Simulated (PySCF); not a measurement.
# CCl4: electronic structure in real space, part 3 of 4

For CCl4, the scripts below analyse its density (charges, bond critical points, surface potential), pull one bond apart with RHF, UHF and CASSCF, compute its lowest excited states, localise its valence orbitals and see where an electron leaves and enters.

PySCF 2.14.0; Gaussian basis, gas phase.

## Step 6: Excited states (CAM-B3LYP/def2-svpd)

input.py

```python
import numpy as np
from pyscf import gto, scf, dft, tdscf
from pyscf.scf import atom_ks, atom_hf
from scipy.linalg import block_diag

def solve(mol, dm0=None, hcore=None):
    mf = (dft.UKS if mol.spin else dft.RKS)(mol, xc='camb3lyp')
    mf.grids.level = 3
    mf = mf.density_fit(auxbasis='def2-universal-jkfit')
    mf.conv_tol, mf.max_cycle = 1e-8, 80
    if hcore is not None:
        mf.get_hcore = lambda *args: hcore
    mf.kernel(dm0)
    if not mf.converged:
        mf = mf.newton().run(mf.mo_coeff, mf.mo_occ, max_cycle=30)
    assert mf.converged, 'SCF not converged'
    return mf

mol = gto.M(atom='''
Cl     1.02148    -1.42151     0.25565
C      0.00021    -0.00004     0.00011
Cl     1.02121     1.42171    -0.25568
Cl    -1.02137    -0.25580    -1.42136
Cl    -1.02140     0.25562     1.42136
''', basis='def2-svpd', charge=0, spin=0, verbose=4)
mf = solve(mol)
td = mf.TDA()
td.nstates, td.singlet, td.conv_tol = 4, True, 1e-5
td.kernel()
td.analyze()
x, y = np.array([p[0] for p in td.xy]), np.array([p[1] + 0 * p[0] for p in td.xy])
f, mu = td.oscillator_strength(), td.transition_dipole()
nto = [td.get_nto(state=i + 1, verbose=4) for i in range(len(td.e))]
# spherically averaged free atoms, for the promolecule
atm = atom_ks.get_atm_nrks(mol, xc='camb3lyp')
pro = block_diag(*[(atm[a[0]][2] * atm[a[0]][3]) @ atm[a[0]][2].T for a in mol._atom])
np.savez('result.npz', e=td.e, f=f, ok=td.converged, w=[n[0] for n in nto], nto=[n[1] for n in nto], x=x, y=y, c=mf.mo_coeff, occ=mf.mo_occ, eps=mf.mo_energy, pro=pro, mu=mu)
```

Started as:

```bash
$ OMP_NUM_THREADS=1 python input.py
```

Log:

```text
[ENV] PYSCF_TMPDIR <dir>
[ENV] PYSCF_MAX_MEMORY 1650
[INPUT] verbose = 4
[INPUT] num. atoms = 5
[INPUT] num. electrons = 74
[INPUT] charge = 0
[INPUT] spin (= nelec alpha-beta = 2S) = 0
[INPUT] symmetry False subgroup None
[INPUT] Mole.unit = angstrom
[INPUT] Symbol           X                Y                Z      unit          X                Y                Z       unit  Magmom
[INPUT]  1 Cl     1.021480000000  -1.421510000000   0.255650000000 AA    1.930317441721  -2.686264583330   0.483108483745 Bohr   0.0
[INPUT]  2 C      0.000210000000  -0.000040000000   0.000110000000 AA    0.000396842486  -0.000075589045   0.000207869874 Bohr   0.0
[INPUT]  3 Cl     1.021210000000   1.421710000000  -0.255680000000 AA    1.929807215667   2.686642528555  -0.483165175529 Bohr   0.0
[INPUT]  4 Cl    -1.021370000000  -0.255800000000  -1.421360000000 AA   -1.930109571847  -0.483391942664  -2.685981124412 Bohr   0.0
[INPUT]  5 Cl    -1.021400000000   0.255620000000   1.421360000000 AA   -1.930166263631   0.483051791961   2.685981124412 Bohr   0.0

nuclear repulsion = 439.703424797219
number of shells = 52
number of NR pGTOs = 210
number of NR cGTOs = 128
basis = def2-svpd
ecp = {}

******** <class 'pyscf.df.df_jk.DFRKS'> ********
method = DFRKS
initial guess = minao
damping factor = 0
level_shift factor = 0
DIIS = <class 'pyscf.scf.diis.CDIIS'>
diis_start_cycle = 1
diis_space = 8
diis_damp = 0
SCF conv_tol = 1e-08
SCF conv_tol_grad = None
SCF max_cycles = 80
direct_scf = False
XC library pyscf.dft.libxc version 7.0.0
    S. Lehtola, C. Steigemann, M. J.T. Oliveira, and M. A.L. Marques.,  SoftwareX 7, 1–5 (2018)
XC functionals = camb3lyp
    T. Yanai, D. P. Tew, and N. C. Handy.,  Chem. Phys. Lett. 393, 51 (2004)
radial grids:
    Treutler-Ahlrichs [JCP 102, 346 (1995); DOI:10.1063/1.469408] (M4) radial grids

becke partition: Becke, JCP 88, 2547 (1988); DOI:10.1063/1.454033
pruning grids: <function nwchem_prune at 0x732a06067600>
grids dens level: 3
symmetrized grids: False
atomic radii adjust function: <function treutler_atomic_radii_adjust at 0x732a06067ba0>
small_rho_cutoff = 0
Set gradient conv threshold to 0.0001
Initial guess from minao.
tot grids = 89640
******** <class 'pyscf.df.df.DF'> ********
auxbasis = def2-universal-jkfit
******** <class 'pyscf.df.df.DF'> ********
auxbasis = auxmol.basis = def2-universal-jkfit
init E= -1878.93266633128
  HOMO = -0.363748125457142  LUMO = -0.0595509871479596  gap/eV = 8.27763
cycle= 1 E= -1878.14083073895  delta_E= 0.792  |g|= 0.826  |ddm|=  2.7
  HOMO = -0.412974387979729  LUMO = -0.119010363533758  gap/eV = 7.99917
cycle= 2 E= -1877.83395684019  delta_E= 0.307  |g|= 1.49  |ddm|= 2.07
  HOMO = -0.387770335250498  LUMO = -0.0244322199582627  gap/eV = 9.88693
cycle= 3 E= -1878.32384502287  delta_E= -0.49  |g|= 0.0577  |ddm|= 1.43
  HOMO = -0.389762871025655  LUMO = -0.0174857753979043  gap/eV = 10.13018
cycle= 4 E= -1878.3247026579  delta_E= -0.000858  |g|= 0.00659  |ddm|= 0.119
  HOMO = -0.388510181121778  LUMO = -0.0163230180590244  gap/eV = 10.12773
cycle= 5 E= -1878.32472116513  delta_E= -1.85e-05  |g|= 0.00238  |ddm|= 0.0162
  HOMO = -0.388949887301429  LUMO = -0.0165475839626916  gap/eV = 10.13358
cycle= 6 E= -1878.32472353434  delta_E= -2.37e-06  |g|= 0.000188  |ddm|= 0.00708
  HOMO = -0.388935923313869  LUMO = -0.0165253933004981  gap/eV = 10.13381
cycle= 7 E= -1878.32472356853  delta_E= -3.42e-08  |g|= 2.92e-05  |ddm|= 0.00073
  HOMO = -0.388936100723105  LUMO = -0.0165228876246144  gap/eV = 10.13388
cycle= 8 E= -1878.32472356891  delta_E= -3.79e-10  |g|= 6.65e-06  |ddm|= 0.000122
  HOMO = -0.388936550308563  LUMO = -0.0165241131224341  gap/eV = 10.13386
Extra cycle  E= -1878.32472356892  delta_E= -1.5e-11  |g|= 3.65e-06  |ddm|= 1.76e-05
converged SCF energy = -1878.32472356892

******** <class 'pyscf.tdscf.rks.TDA'> for <class 'pyscf.df.df_jk.DFRKS'> ********
nstates = 4 singlet
deg_eia_thresh = 1.000e-03
wfnsym = None
conv_tol = 1e-05
eigh lindep = 1e-12
eigh level_shift = 0
eigh max_cycle = 100

Excitation energies (eV)
[6.34929638 6.34962459 6.35012303 7.19143072]

** Singlet excitation energies and oscillator strengths **
Excited State   1:      6.34930 eV    195.27 nm  f=0.0000
      33 -> 39       -0.10007
      36 -> 38        0.13269
      37 -> 38        0.64851
Excited State   2:      6.34962 eV    195.26 nm  f=0.0000
      32 -> 39       -0.10121
      35 -> 38        0.12081
      36 -> 38        0.63738
      37 -> 38       -0.13191
Excited State   3:      6.35012 eV    195.25 nm  f=0.0000
      35 -> 38        0.65083
      35 -> 39        0.10182
      36 -> 38       -0.11994
Excited State   4:      7.19143 eV    172.41 nm  f=0.0215
      32 -> 38        0.25469
      33 -> 38       -0.32649
      34 -> 38        0.24170
      35 -> 40       -0.23160
      35 -> 41       -0.15139
      37 -> 39        0.28053

** Transition electric dipole moments (AU) **
state          X           Y           Z        Dip. S.      Osc.
  1         0.0002      0.0000     -0.0001      0.0000      0.0000
  2        -0.0000      0.0002      0.0001      0.0000      0.0000
  3         0.0001     -0.0000     -0.0001      0.0000      0.0000
  4        -0.2320      0.1134      0.2358      0.1223      0.0215

** Transition velocity dipole moments (imaginary part, AU) **
state          X           Y           Z        Dip. S.      Osc.
  1         0.0001      0.0000     -0.0001      0.0000      0.0000
  2        -0.0000      0.0001      0.0000      0.0000      0.0000
  3         0.0001     -0.0000     -0.0000      0.0000      0.0000
  4        -0.1100      0.0537      0.1117      0.0275      0.0693

** Transition magnetic dipole moments (imaginary part, AU) **
state          X           Y           Z
  1         0.3601     -0.9857      0.0980
  2         0.8151      0.2356     -0.6253
  3        -0.5627     -0.2894     -0.8430
  4        -0.0003     -0.0003     -0.0002
State 1: 6.3493 eV  NTO largest component 0.9153784025354731
    occ-NTO: 0.978969 (MO #37)
    vir-NTO: 0.978399 (MO #38)
State 2: 6.34962 eV  NTO largest component 0.9121007781995838
    occ-NTO: 0.961358 (MO #36)
    vir-NTO: 0.980038 (MO #38)
State 3: 6.35012 eV  NTO largest component 0.9173170914521928
    occ-NTO: 0.982984 (MO #35)
    vir-NTO: 0.977451 (MO #38)
State 4: 7.19143 eV  NTO largest component 0.5220262310570548
    occ-NTO: -0.522128 (MO #32) + 0.668495 (MO #33) + -0.495141 (MO #34)
    vir-NTO: 0.934211 (MO #38)
Spherically averaged atomic KS for {'Cl', 'C'}

******** <class 'pyscf.scf.atom_ks.AtomSphAverageRKS'> ********
method = AtomSphAverageRKS
initial guess = vsap
damping factor = 0
level_shift factor = 0
diis_start_cycle = 1
diis_space = 12
SCF conv_tol = 1e-09
SCF conv_tol_grad = None
SCF max_cycles = 50
direct_scf = True
direct_scf_tol = 1e-13
XC library pyscf.dft.libxc version 7.0.0
    S. Lehtola, C. Steigemann, M. J.T. Oliveira, and M. A.L. Marques.,  SoftwareX 7, 1–5 (2018)
XC functionals = camb3lyp
    T. Yanai, D. P. Tew, and N. C. Handy.,  Chem. Phys. Lett. 393, 51 (2004)
radial grids:
    Treutler-Ahlrichs [JCP 102, 346 (1995); DOI:10.1063/1.469408] (M4) radial grids

becke partition: Becke, JCP 88, 2547 (1988); DOI:10.1063/1.454033
pruning grids: <function nwchem_prune at 0x732a06067600>
grids dens level: 3
symmetrized grids: False
atomic radii adjust function: <function treutler_atomic_radii_adjust at 0x732a06067ba0>
User specified grid scheme (100, 434)
small_rho_cutoff = 0
Set gradient conv threshold to 3.16228e-05
tot grids = 23744
init E= -20.2101978179941
cycle= 1 E= -20.2121678529611  delta_E= -0.00197  |g|=    0  |ddm|= 0.154
cycle= 2 E= -20.2124449682876  delta_E= -0.000277  |g|=    0  |ddm|= 0.0804
cycle= 3 E= -20.2125395274116  delta_E= -9.46e-05  |g|=    0  |ddm|= 0.0384
cycle= 4 E= -20.2125545074011  delta_E= -1.5e-05  |g|=    0  |ddm|= 0.0182
cycle= 5 E= -20.2125597630088  delta_E= -5.26e-06  |g|=    0  |ddm|= 0.00901
cycle= 6 E= -20.2125605368413  delta_E= -7.74e-07  |g|=    0  |ddm|= 0.00411
cycle= 7 E= -20.2125608081477  delta_E= -2.71e-07  |g|=    0  |ddm|= 0.00205
cycle= 8 E= -20.2125608480858  delta_E= -3.99e-08  |g|=    0  |ddm|= 0.000932
cycle= 9 E= -20.2125608620855  delta_E= -1.4e-08  |g|=    0  |ddm|= 0.000466
cycle= 10 E= -20.2125608641463  delta_E= -2.06e-09  |g|=    0  |ddm|= 0.000212
cycle= 11 E= -20.2125608648696  delta_E= -7.23e-10  |g|=    0  |ddm|= 0.000106
Extra cycle  E= -20.2125608649759  delta_E= -1.06e-10  |g|=    0  |ddm|= 4.81e-05
Atomic HF for atom  Cl  converged. SCF energy = -20.2125608649759

******** <class 'pyscf.scf.atom_ks.AtomSphAverageRKS'> ********
method = AtomSphAverageRKS
initial guess = vsap
damping factor = 0
level_shift factor = 0
diis_start_cycle = 1
diis_space = 12
SCF conv_tol = 1e-09
SCF conv_tol_grad = None
SCF max_cycles = 50
direct_scf = True
direct_scf_tol = 1e-13
XC library pyscf.dft.libxc version 7.0.0
    S. Lehtola, C. Steigemann, M. J.T. Oliveira, and M. A.L. Marques.,  SoftwareX 7, 1–5 (2018)
XC functionals = camb3lyp
    T. Yanai, D. P. Tew, and N. C. Handy.,  Chem. Phys. Lett. 393, 51 (2004)
radial grids:
    Treutler-Ahlrichs [JCP 102, 346 (1995); DOI:10.1063/1.469408] (M4) radial grids

becke partition: Becke, JCP 88, 2547 (1988); DOI:10.1063/1.454033
pruning grids: <function nwchem_prune at 0x732a06067600>
grids dens level: 3
symmetrized grids: False
atomic radii adjust function: <function treutler_atomic_radii_adjust at 0x732a06067ba0>
User specified grid scheme (100, 434)
small_rho_cutoff = 0
Set gradient conv threshold to 3.16228e-05
tot grids = 24752
init E= 402.132090211365
cycle= 1 E= 402.112798240044  delta_E= -0.0193  |g|=    0  |ddm|= 0.466
cycle= 2 E= 402.10905949049  delta_E= -0.00374  |g|=    0  |ddm|= 0.232
cycle= 3 E= 402.10816378445  delta_E= -0.000896  |g|=    0  |ddm|= 0.106
cycle= 4 E= 402.10794918631  delta_E= -0.000215  |g|=    0  |ddm|= 0.0537
cycle= 5 E= 402.107896869088  delta_E= -5.23e-05  |g|=    0  |ddm|= 0.0261
cycle= 6 E= 402.107884192415  delta_E= -1.27e-05  |g|=    0  |ddm|= 0.0129
cycle= 7 E= 402.107881110315  delta_E= -3.08e-06  |g|=    0  |ddm|= 0.00636
cycle= 8 E= 402.107880362171  delta_E= -7.48e-07  |g|=    0  |ddm|= 0.00314
cycle= 9 E= 402.107880180421  delta_E= -1.82e-07  |g|=    0  |ddm|= 0.00155
cycle= 10 E= 402.107880136285  delta_E= -4.41e-08  |g|=    0  |ddm|= 0.000762
cycle= 11 E= 402.107880125565  delta_E= -1.07e-08  |g|=    0  |ddm|= 0.000375
cycle= 12 E= 402.107880122961  delta_E= -2.6e-09  |g|=    0  |ddm|= 0.000185
cycle= 13 E= 402.107880122141  delta_E= -8.21e-10  |g|=    0  |ddm|= 5.31e-05
Extra cycle  E= 402.10788012213  delta_E= -1.09e-11  |g|=    0  |ddm|= 1.2e-05
Atomic HF for atom  C  converged. SCF energy = 402.10788012213
```

Run time: 2.8 min. Hardware: 1 thread of Intel Xeon Platinum 8488C (Sapphire Rapids), shared host; peak memory 0.7 GiB.

## Step 7: Post-processing

TDA singlet states:

| state | energy (eV) | f | leading pair's weight |
| --- | --- | --- | --- |
| S1 | 6.35 | 0.000 | 0.92 |
| S2 | 6.35 | 0.000 | 0.91 |
| S3 | 6.35 | 0.000 | 0.92 |
| S4 | 7.19 | 0.021 | 0.52 |

## Step 8: Localised orbitals (PBE0/6-31g*)

input.py

```python
import numpy as np
from pyscf import gto, scf, dft, lo
from pyscf.data.elements import chemcore

def solve(mol, dm0=None, hcore=None):
    mf = (dft.UKS if mol.spin else dft.RKS)(mol, xc='pbe0')
    mf.grids.level = 3
    mf = mf.density_fit(auxbasis='def2-universal-jkfit')
    mf.conv_tol, mf.max_cycle = 1e-8, 80
    if hcore is not None:
        mf.get_hcore = lambda *args: hcore
    mf.kernel(dm0)
    if not mf.converged:
        mf = mf.newton().run(mf.mo_coeff, mf.mo_occ, max_cycle=30)
    assert mf.converged, 'SCF not converged'
    return mf

mol = gto.M(atom='''
Cl     1.02148    -1.42151     0.25565
C      0.00021    -0.00004     0.00011
Cl     1.02121     1.42171    -0.25568
Cl    -1.02137    -0.25580    -1.42136
Cl    -1.02140     0.25562     1.42136
''', basis='6-31g*', charge=0, spin=0, verbose=4)
mf = solve(mol)
occ_all = mf.mo_coeff[:, mf.mo_occ > 0]
occ = occ_all[:, chemcore(mol):]
loc = lo.ibo.ibo(mol, occ, iaos=lo.iao.iao(mol, occ_all))
fock, s = mf.get_fock(), mf.get_ovlp()
ortho = lo.orth_ao(mol, 'meta_lowdin')
ortho = lo.vec_lowdin(lo.iao.iao(mol, occ_all), s)
labels = lo.iao.reference_mol(mol).ao_labels(fmt=None)
vir = lo.vvo.livvo(mol, occ_all, mf.mo_coeff[:, mf.mo_occ == 0])
both = np.hstack([loc, vir])
p = (ortho.T @ s @ both) ** 2
pop = np.array([p[[l[0] == a for l in labels]].sum(0) for a in range(mol.natm)])
spd = np.array([[p[[l[0] == a and l[2][-1] == k for l in labels]].sum(0) for k in 'spd'] for a in range(mol.natm)])
eps = np.einsum('pi,pq,qi->i', both, fock, both)
for i in np.argsort(eps):
    top = np.argsort(-pop[:, i])[:3]
    print('%3d %s %9.4f Eh ' % (i + 1, 'occ' if i < loc.shape[1] else 'vir', eps[i]), '  '.join('%s%d %.3f' % (mol.atom_symbol(a), a + 1, pop[a, i]) for a in top))
np.savez('result.npz', c=both, nocc=loc.shape[1], pop=pop, spd=spd, eps=eps, e=mf.e_tot)
```

Started as:

```bash
$ OMP_NUM_THREADS=1 python input.py
```

Log:

```text
[ENV] PYSCF_TMPDIR <dir>
[ENV] PYSCF_MAX_MEMORY 1650
[INPUT] verbose = 4
[INPUT] num. atoms = 5
[INPUT] num. electrons = 74
[INPUT] charge = 0
[INPUT] spin (= nelec alpha-beta = 2S) = 0
[INPUT] symmetry False subgroup None
[INPUT] Mole.unit = angstrom
[INPUT] Symbol           X                Y                Z      unit          X                Y                Z       unit  Magmom
[INPUT]  1 Cl     1.021480000000  -1.421510000000   0.255650000000 AA    1.930317441721  -2.686264583330   0.483108483745 Bohr   0.0
[INPUT]  2 C      0.000210000000  -0.000040000000   0.000110000000 AA    0.000396842486  -0.000075589045   0.000207869874 Bohr   0.0
[INPUT]  3 Cl     1.021210000000   1.421710000000  -0.255680000000 AA    1.929807215667   2.686642528555  -0.483165175529 Bohr   0.0
[INPUT]  4 Cl    -1.021370000000  -0.255800000000  -1.421360000000 AA   -1.930109571847  -0.483391942664  -2.685981124412 Bohr   0.0
[INPUT]  5 Cl    -1.021400000000   0.255620000000   1.421360000000 AA   -1.930166263631   0.483051791961   2.685981124412 Bohr   0.0

nuclear repulsion = 439.703424797219
number of shells = 38
number of NR pGTOs = 231
number of NR cGTOs = 86
basis = 6-31g*
ecp = {}

******** <class 'pyscf.df.df_jk.DFRKS'> ********
method = DFRKS
initial guess = minao
damping factor = 0
level_shift factor = 0
DIIS = <class 'pyscf.scf.diis.CDIIS'>
diis_start_cycle = 1
diis_space = 8
diis_damp = 0
SCF conv_tol = 1e-08
SCF conv_tol_grad = None
SCF max_cycles = 80
direct_scf = False
XC library pyscf.dft.libxc version 7.0.0
    S. Lehtola, C. Steigemann, M. J.T. Oliveira, and M. A.L. Marques.,  SoftwareX 7, 1–5 (2018)
XC functionals = pbe0
    C. Adamo and V. Barone.,  J. Chem. Phys. 110, 6158 (1999)
    M. Ernzerhof and G. E. Scuseria.,  J. Chem. Phys. 110, 5029 (1999)
radial grids:
    Treutler-Ahlrichs [JCP 102, 346 (1995); DOI:10.1063/1.469408] (M4) radial grids

becke partition: Becke, JCP 88, 2547 (1988); DOI:10.1063/1.454033
pruning grids: <function nwchem_prune at 0x781bb9c67600>
grids dens level: 3
symmetrized grids: False
atomic radii adjust function: <function treutler_atomic_radii_adjust at 0x781bb9c67ba0>
small_rho_cutoff = 0
Set gradient conv threshold to 0.0001
Initial guess from minao.
tot grids = 89640
******** <class 'pyscf.df.df.DF'> ********
auxbasis = def2-universal-jkfit
init E= -1878.78684051749
  HOMO = -0.34099379646686  LUMO = -0.0787597150076289  gap/eV = 7.13575
cycle= 1 E= -1878.01883894456  delta_E= 0.768  |g|= 0.698  |ddm|= 2.69
  HOMO = -0.344719928042435  LUMO = -0.132282203752418  gap/eV = 5.78072
cycle= 2 E= -1877.67081938616  delta_E= 0.348  |g|= 1.46  |ddm|=  1.7
  HOMO = -0.330500393662967  LUMO = -0.0601517855984373  gap/eV = 7.35656
cycle= 3 E= -1878.1466640675  delta_E= -0.476  |g|= 0.0562  |ddm|= 1.09
  HOMO = -0.338618253589338  LUMO = -0.0625507634328475  gap/eV = 7.51218
cycle= 4 E= -1878.14735023101  delta_E= -0.000686  |g|= 0.0179  |ddm|= 0.0742
  HOMO = -0.335705638750686  LUMO = -0.0595581504458127  gap/eV = 7.51436
cycle= 5 E= -1878.14743896906  delta_E= -8.87e-05  |g|= 0.000943  |ddm|= 0.0248
  HOMO = -0.335714978801001  LUMO = -0.059473282578058  gap/eV = 7.51692
cycle= 6 E= -1878.14743922042  delta_E= -2.51e-07  |g|= 0.000191  |ddm|= 0.00185
  HOMO = -0.335748494782247  LUMO = -0.0595079667196354  gap/eV = 7.51689
cycle= 7 E= -1878.14743923289  delta_E= -1.25e-08  |g|= 9.05e-06  |ddm|= 0.000388
  HOMO = -0.335746848331901  LUMO = -0.0595056488192287  gap/eV = 7.51691
cycle= 8 E= -1878.14743923293  delta_E= -4.55e-11  |g|= 2.66e-06  |ddm|= 3.1e-05
  HOMO = -0.335746563487979  LUMO = -0.0595056912805649  gap/eV = 7.51690
Extra cycle  E= -1878.14743923294  delta_E= -7.73e-12  |g|= 2.78e-06  |ddm|= 8.53e-06
converged SCF energy = -1878.14743923294
 Iterative localization: IB/P4/2x2, 9 iter; Final gradient 3.84e-09
 Iterative localization: IB/P4/2x2, 6 iter; Final gradient 2.48e-10
  3 occ   -0.7625 Eh  Cl3 0.998  C2 0.001  Cl5 0.000
  2 occ   -0.7625 Eh  Cl1 0.998  C2 0.001  Cl5 0.000
  4 occ   -0.7625 Eh  Cl4 0.998  C2 0.001  Cl5 0.000
  1 occ   -0.7625 Eh  Cl5 0.998  C2 0.001  Cl1 0.000
  6 occ   -0.6966 Eh  Cl1 0.521  C2 0.478  Cl3 0.001
  5 occ   -0.6966 Eh  Cl5 0.521  C2 0.478  Cl3 0.001
  7 occ   -0.6965 Eh  Cl3 0.521  C2 0.478  Cl1 0.001
  8 occ   -0.6964 Eh  Cl4 0.521  C2 0.478  Cl1 0.001
 15 occ   -0.3738 Eh  Cl1 0.978  C2 0.012  Cl4 0.005
 14 occ   -0.3738 Eh  Cl1 0.978  C2 0.012  Cl3 0.006
 13 occ   -0.3738 Eh  Cl3 0.978  C2 0.012  Cl4 0.006
 16 occ   -0.3738 Eh  Cl5 0.978  C2 0.012  Cl1 0.005
  9 occ   -0.3738 Eh  Cl3 0.978  C2 0.012  Cl1 0.005
 10 occ   -0.3738 Eh  Cl5 0.978  C2 0.012  Cl4 0.006
 12 occ   -0.3737 Eh  Cl4 0.978  C2 0.012  Cl3 0.006
 11 occ   -0.3737 Eh  Cl4 0.978  C2 0.012  Cl5 0.006
 19 vir    0.0385 Eh  C2 0.495  Cl4 0.457  Cl1 0.016
 18 vir    0.0385 Eh  C2 0.495  Cl3 0.457  Cl1 0.016
 17 vir    0.0385 Eh  C2 0.495  Cl5 0.457  Cl1 0.016
 20 vir    0.0386 Eh  C2 0.495  Cl1 0.457  Cl5 0.016
```

Wall time 5.5 s (1 thread of Intel Xeon Platinum 8488C (Sapphire Rapids), shared host); peak memory 0.39 GiB.

## Step 9: Analysis of result.npz

Intrinsic bond orbitals (IBO), occupied:

- lone pair on Cl3 (s-type) (Cl3 100 %; −20.8 eV)
- lone pair on Cl1 (s-type) (Cl1 100 %; −20.8 eV)
- lone pair on Cl4 (s-type) (Cl4 100 %; −20.8 eV)
- lone pair on Cl5 (s-type) (Cl5 100 %; −20.8 eV)
- σ bond Cl1–C2 (Cl1 52 %, C2 48 %; −19.0 eV)
- σ bond Cl5–C2 (Cl5 52 %, C2 48 %; −18.9 eV)
- σ bond Cl3–C2 (Cl3 52 %, C2 48 %; −18.9 eV)
- σ bond Cl4–C2 (Cl4 52 %, C2 48 %; −18.9 eV)
- lone pair on Cl1 (p-type) (Cl1 98 %; −10.2 eV)
- lone pair on Cl1 (p-type) (Cl1 98 %; −10.2 eV)
- lone pair on Cl3 (p-type) (Cl3 98 %; −10.2 eV)
- lone pair on Cl5 (p-type) (Cl5 98 %; −10.2 eV)
- lone pair on Cl3 (p-type) (Cl3 98 %; −10.2 eV)
- lone pair on Cl5 (p-type) (Cl5 98 %; −10.2 eV)
- lone pair on Cl4 (p-type) (Cl4 98 %; −10.2 eV)
- lone pair on Cl4 (p-type) (Cl4 98 %; −10.2 eV)

[end of part 3 of 4]
